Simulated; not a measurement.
# C₃H₆S₂: inputs that go wrong

3 inputs were typed for C₃H₆S₂. Each is run as it stands; the log then has to tell whether the result can be used.

Program: an electronic-structure code, Gaussian basis. Level of theory: the settings change from run to run. These are calculated values, not measurements.

### Step 1. The relaxed structure

The geometry comes from an earlier relaxation with PBE0-D4 in a triple-zeta def2 set; it is a stationary point, not always the lowest conformer.

SMILES `C1CSCS1`, 11 atoms, charge 0, spin multiplicity 1.

Atoms are counted from 1 here; the program's logs count them from 0.

Bond lengths: C1–C2 1.513 Å, C1–S5 1.801 Å, C1–H6 1.092 Å, C1–H7 1.092 Å, C2–S3 1.813 Å, C2–H8 1.093 Å, C2–H9 1.091 Å, S3–C4 1.822 Å, C4–S5 1.798 Å, C4–H10 1.090 Å, C4–H11 1.090 Å. Angles: C2–C1–S5 107.0°, C2–C1–H6 111.7°, C2–C1–H7 111.2°, S5–C1–H6 107.5°, S5–C1–H7 110.4°, H6–C1–H7 108.9°, C1–C2–S3 108.3°, C1–C2–H8 111.5°, C1–C2–H9 110.7°, S3–C2–H8 107.4°, S3–C2–H9 109.8°, H8–C2–H9 109.1°, C2–S3–C4 97.3°, S3–C4–S5 109.7°, S3–C4–H10 109.8°, S3–C4–H11 108.9°, S5–C4–H10 107.9°, S5–C4–H11 111.1° and more.

### Step 2. Input 1

Input file in.yaml:

```yaml
crystal:
  periodic: [false, false, false]
  atoms:
    - {symbol: C, position_ang: [-0.885390, 0.667058, 0.339314]}
    - {symbol: C, position_ang: [-0.052673, -0.244508, 1.213943]}
    - {symbol: S, position_ang: [0.853255, -1.391283, 0.141713]}
    - {symbol: C, position_ang: [0.835375, -0.363809, -1.362558]}
    - {symbol: S, position_ang: [0.191951, 1.268964, -0.972181]}
    - {symbol: H, position_ang: [-1.248107, 1.536842, 0.891650]}
    - {symbol: H, position_ang: [-1.740489, 0.135587, -0.084421]}
    - {symbol: H, position_ang: [-0.680194, -0.845023, 1.876991]}
    - {symbol: H, position_ang: [0.650130, 0.334424, 1.814517]}
    - {symbol: H, position_ang: [1.851351, -0.242115, -1.738780]}
    - {symbol: H, position_ang: [0.224802, -0.856137, -2.120177]}
basis:
  gaussian: {orbitals: def2-mTZVPP, fitting: {mean_field: cc-pVTZ-jkfit}}
hamiltonian: {xc: {name: wB97X-D}}
```

Run with:

```console
$ dft run in.yaml --threads 4 --pin off --events-out ev --progress --plain --max-ram 10444MiB
```

Output:

```text
Error: YAML parse error: error: line 17 column 19: hamiltonian.xc: no functional is named "wB97X-D"; the names, which are not case-sensitive, are SVWN5, SPW92, PBE, PBE0, PBEsol, revPBE, revPBE0, RPBE, rPW86-PBE, HSE06, wPBEh, LC-wPBE, HISS, HF, BLYP, B3LYP, B3LYP5, BHLYP, CAM-B3LYP, r2SCAN, r2SCANh, r2SCAN0, r2SCAN50, B97, wB97, wB97X, wB97X-V, B97M-V, wB97M-V, B2PLYP, B2GP-PLYP, PBE0-DH, PBE-QIDH
  --> <input>:17:19
   |
15 | basis:
16 |   gaussian: {orbitals: def2-mTZVPP, fitting: {mean_field: cc-pVTZ-jkfit}}
17 | hamiltonian: {xc: {name: wB97X-D}}
   |                   ^ hamiltonian.xc: no functional is named "wB97X-D"; the names, which are not case-sensitive, are SVWN5, SPW92, PBE, PBE0, PBEsol, revPBE, revPBE0, RPBE, rPW86-PBE, HSE06, wPBEh, LC-wPBE, HISS, HF, BLYP, B3LYP, B3LYP5, BHLYP, CAM-B3LYP, r2SCAN, r2SCANh, r2SCAN0, r2SCAN50, B97, wB97, wB97X, wB97X-V, B97M-V, wB97M-V, B2PLYP, B2GP-PLYP, PBE0-DH, PBE-QIDH
```

It took 0.05 s on 4 threads of Arm Neoverse V1, shared host.

Diagnosis: The program refused the input. The method's name isn't one that the program takes here. Fix: name a functional that the program knows.

### Step 3. Input 2

Input file in.yaml:

```yaml
crystal:
  periodic: [false, false, false]
  atoms:
    - {symbol: C, position_ang: [-0.996509, 0.627276, 0.245528]}
    - {symbol: C, position_ang: [-0.048587, -0.191138, 1.252219]}
    - {symbol: S, position_ang: [0.860301, -1.443374, 0.064360]}
    - {symbol: C, position_ang: [0.935854, -0.430524, -1.321579]}
    - {symbol: S, position_ang: [0.317644, 1.324557, -0.903428]}
    - {symbol: H, position_ang: [-1.276985, 1.384571, 0.856351]}
    - {symbol: H, position_ang: [-1.702099, 0.180247, -0.058873]}
    - {symbol: H, position_ang: [-0.687379, -0.748041, 1.957393]}
    - {symbol: H, position_ang: [0.603921, 0.317291, 1.771557]}
    - {symbol: H, position_ang: [1.760834, -0.197011, -1.714536]}
    - {symbol: H, position_ang: [0.268715, -0.868325, -2.147171]}
basis:
  gaussian: {orbitals: pcseg-2}
magnetization: {spin_polarized: true, initial_magnetization: 1}
hamiltonian: {xc: {name: wPBEh}}
output: {forces: true}
```

The command is unchanged.

Output:

```text
Error: a molecule whose nuclei and cores have a total charge of 56 cannot have a net charge of 0 together with 1 unpaired electrons
```

Wall time 0.05 s (4 threads of Arm Neoverse V1, shared host).

**Diagnosis.** Refused before any calculation. The number of unpaired electrons doesn't fit the electron count. Its coordinates are also moved off the relaxed structure. Cure: make charge and initial_magnetization agree: an even electron count takes an even number of unpaired electrons.

### Step 4. Input 3

Input file in.yaml:

```yaml
crystal:
  periodic: [false, false, false]
  atoms:
    - {symbol: C, position_ang: [-0.885390, 0.667058, 0.339314]}
    - {symbol: C, position_ang: [-0.052673, -0.244508, 1.213943]}
    - {symbol: S, position_ang: [0.853255, -1.391283, 0.141713]}
    - {symbol: C, position_ang: [0.835375, -0.363809, -1.362558]}
    - {symbol: S, position_ang: [0.191951, 1.268964, -0.972181]}
    - {symbol: H, position_ang: [-1.248107, 1.536842, 0.891650]}
    - {symbol: H, position_ang: [-1.740489, 0.135587, -0.084421]}
    - {symbol: H, position_ang: [-0.680194, -0.845023, 1.876991]}
    - {symbol: H, position_ang: [0.650130, 0.334424, 1.814517]}
    - {symbol: H, position_ang: [1.851351, -0.242115, -1.738780]}
    - {symbol: H, position_ang: [0.224802, -0.856137, -2.120177]}
basis:
  gaussian: {orbitals: cc-pVDZ}
magnetization: {spin_polarized: true, initial_magnetization: 4}
hamiltonian: {xc: {name: CAM-B3LYP}, dispersion: d3bjatm}
accuracy: high
output: {forces: true}
```

Same command.

Output (excerpt; [...] marks lines left out):

```text
Functional definition: CAM-B3LYP
  name "CAM-B3LYP"
  cite "Yanai, Tew & Handy, Chem. Phys. Lett. 393, 51 (2004) doi:10.1016/j.cplett.2004.06.011"
  cite "Iikura, Tsuneda, Yanai & Hirao, J. Chem. Phys. 115, 3540 (2001) doi:10.1063/1.1383587"
  cite "Becke, Phys. Rev. A 38, 3098 (1988) doi:10.1103/PhysRevA.38.3098"
  cite "Lee, Yang & Parr, Phys. Rev. B 37, 785 (1988) doi:10.1103/PhysRevB.37.785"
  cite "Vosko, Wilk & Nusair, Can. J. Phys. 58, 1200 (1980) doi:10.1139/p80-159"
[...]
  # Exact exchange under (alpha + beta erf(omega r))/r, Becke's under what is left of 1/r.
[...]
2648 factors; integrals over basis functions are off by at most 4.1e-9 eV
500 factors; integrals over basis functions are off by at most 2.4e-9 eV
[...]
mean field -24867.30092195 eV, -913.8564532199 hartree, gradient 6.0e-8 eV, S^2 6.011813; 4 other end points of the search recorded, 0 dependent functions left out
[...]
Atom 1 at    -0.052673    -0.244508     1.213943 Å, force    -1.181266    -0.049701     0.025110 eV/Å
Atom 2 at     0.853255    -1.391283     0.141713 Å, force     1.146561    -4.196800     4.493107 eV/Å
Atom 3 at     0.835375    -0.363809    -1.362558 Å, force     0.154999     0.248052    -3.431701 eV/Å
Atom 4 at     0.191951     1.268964    -0.972181 Å, force     0.604379     5.176035    -2.129438 eV/Å
Atom 5 at    -1.248107     1.536842     0.891650 Å, force     0.012585     0.213486    -0.229428 eV/Å
Atom 6 at    -1.740489     0.135587    -0.084421 Å, force    -0.495697    -0.414025    -0.367278 eV/Å
Atom 7 at    -0.680194    -0.845023     1.876991 Å, force     0.040217    -0.211097     0.110749 eV/Å
Atom 8 at     0.650130     0.334424     1.814517 Å, force     0.448390     0.204550     0.215687 eV/Å
Atom 9 at     1.851351    -0.242115    -1.738780 Å, force     0.275830     0.101197    -0.223176 eV/Å
Atom 10 at     0.224802    -0.856137    -2.120177 Å, force    -0.438528    -0.078346    -0.580498 eV/Å
Dipole moment:    -0.110272     0.045679     0.138709 e Å
```

It took 21 s on 4 threads of Arm Neoverse V1, shared host; peak memory 0.82 GiB.

**Diagnosis.** The run converged, but a converged run isn't a right one. The spin is set far too high for this molecule. It asks for 4 unpaired electrons; the ground state has 0. Its energy belongs to an excited spin state, not the ground state. Cure: set initial_magnetization back to that of the ground state.

### Step 5. Summary

```csv
input,level,ended,cause,time
1,wB97X-D/def2-mTZVPP,refused,the method's name isn't one that the program takes here,0.05 s
2,wPBEh/pcseg-2,refused,the number of unpaired electrons doesn't fit the electron count,0.05 s
3,CAM-B3LYP/cc-pVDZ,converged,the spin is set far too high for this molecule,21 s
```

**Reading.** 2 refused, 1 converged. A refusal costs next to no computing time. The dangerous case is the input that converges on a wrong geometry, charge, spin, basis or grid: often only a look at the input shows it.
